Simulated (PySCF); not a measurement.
Molecule: 1,1-difluoro-2-chlorocyclopropane (C1C(F)(F)[C@@H]1Cl, C$_{3}$H$_{3}$ClF$_{2}$).

Molfile (atoms numbered from 1):
```
C3H3ClF2
     RDKit          3D

  9  9  0  0  0  0  0  0  0  0999 V2000
    1.9020   -0.4646    0.1083 F   0  0  0  0  0  0  0  0  0  0  0  0
    0.6753   -0.0859    0.4772 C   0  0  0  0  0  0  0  0  0  0  0  0
    0.6633    0.2636    1.7599 F   0  0  0  0  0  0  0  0  0  0  0  0
   -0.5030   -0.7636   -0.1050 C   0  0  0  0  0  0  0  0  0  0  0  0
   -0.1519    0.6679   -0.4966 C   0  0  1  0  0  0  0  0  0  0  0  0
   -1.1511    1.9930    0.0443 Cl  0  0  0  0  0  0  0  0  0  0  0  0
   -0.3478   -1.5431   -0.8553 H   0  0  0  0  0  0  0  0  0  0  0  0
   -1.3629   -0.8924    0.5574 H   0  0  0  0  0  0  0  0  0  0  0  0
    0.2762    0.8252   -1.4903 H   0  0  0  0  0  0  0  0  0  0  0  0
  1  2  1  0
  2  3  1  0
  2  4  1  0
  4  5  1  0
  5  6  1  0
  5  2  1  0
  4  7  1  0
  4  8  1  0
  5  9  1  6
M  END
```

Spin–spin couplings on one PBE0-D3(BJ)/def2-SVP geometry, PySCF 2.14.0 with density-fitted response routines, gas phase, non-relativistic, equivalent pairs averaged; isotopes ¹⁹F, ¹³C, ¹H; basis pcJ-1.

Reference values (Hz): ²J(F1,F3) = 158.9 (measured; solution, acetone; Gryff-Keller and Szczecinski, RSC Adv. 2016, 6, 82783); ¹J(C5,H9) = 192.8 (measured; solution, acetone; Gryff-Keller and Szczecinski, RSC Adv. 2016, 6, 82783).

How do the couplings (Hz) change with the functional? Times are CPU seconds on shared hosts with different chips, so compare them loosely.

## Answers


| functional | functions | ²J(F1,F3) | ¹J(C5,H9) | mean abs. error | core-s |
| --- | --- | --- | --- | --- | --- |
| HF | 196 | 297.0 | 234.8 | 90.1 | 15 |
| LDA | 196 | 60.0 | 155.7 | 68.0 | 10 |
| PBE | 196 | 77.6 | 181.3 | 46.4 | 17 |
| KT2 | 196 | 42.0 | 195.7 | 59.9 | 18 |
| B3LYP | 196 | 124.3 | 197.1 | 19.4 | 44 |
| PBE0 | 196 | 137.6 | 187.4 | 13.3 | 24 |
| B97-2 | 196 | 115.1 | 179.1 | 28.7 | 23 |
| BHandHLYP | 196 | 192.9 | 210.4 | 25.8 | 36 |
| CAM-B3LYP | 196 | 138.1 | 194.6 | 11.3 | 43 |

Errors compare magnitudes, without vibrational corrections, and the largest couplings weigh most in the mean. Closest: CAM-B3LYP; furthest: HF.

Hardware used for the timed runs behind this: one thread of Intel Xeon 6975P-C (where recorded). Some machines were shared with other jobs.
